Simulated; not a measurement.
1T (CdI2-type) ZrS₂, treated with PBE-D4 (PAW).

Run with plane-wave cutoff 500 eV, 12×12×6 k mesh (along the axes of the cell as run), gaussian smearing 0.02 eV, scalar-relativistic PAW data made under PBE.

Cell (relaxed at this level):

```cif
data_S2Zr
_chemical_formula_sum 'Zr1 S2'
_space_group_name_H-M_alt 'P-3m1'
_space_group_IT_number 164
_space_group_name_Hall '-P 3 2"'
_cell_length_a 3.64786
_cell_length_b 3.64786
_cell_length_c 5.82140
_cell_angle_alpha 90.000
_cell_angle_beta 90.000
_cell_angle_gamma 120.000
loop_
_atom_site_label
_atom_site_type_symbol
_atom_site_symmetry_multiplicity
_atom_site_Wyckoff_symbol
_atom_site_fract_x
_atom_site_fract_y
_atom_site_fract_z
_atom_site_occupancy
Zr1 Zr 1 a 0.00000 0.00000 0.00000 1
S1 S 2 d 0.33333 0.66667 0.25020 1
```

**Question.** What does this level give for the band gap?

**Answer.** 
- band gap: 0.79 eV (on the SCF k mesh)

Measured, for comparison: band gap 1.7 eV (temperature not stated, no zero-point or thermal correction, fundamental, indirect, our sources range from 1.68 to 1.78; as tabulated in Rybak et al. (2022), arXiv:2210.12074).

Spin–orbit coupling is not included.

The computed numbers hold no vibrational or temperature effects.

The result took about 50 core-seconds (a rough figure).

The program is a quantum-chemistry and plane-wave code.
